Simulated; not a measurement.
Question: MgS (rock salt, Fm-3m) is relaxed with plane-wave PAW r²SCAN. What lattice parameters of the conventional cell result?

Answer: a = 5.205 Å.

Question: Is it a metal or does it have a gap at this level?

Answer: A gap of 3.47 eV, indirect.

Measured, for comparison: a (Å) 5.188 [static lattice; 0 K; as given in Tamar Goldzak, Xiao Wang, Hong-Zhou Ye et al., The Journal of Chemical Physics (2022), arXiv:2208.04865] against 5.205. The calculation is for a static lattice.

The cell was relaxed with r²SCAN under the symmetry of its start.

Potentials: the earlier of the program's two PAW sets. The files were generated under PBE; for other functionals the program regenerates the frozen cores, and for LDA and PBEsol the local potential too.
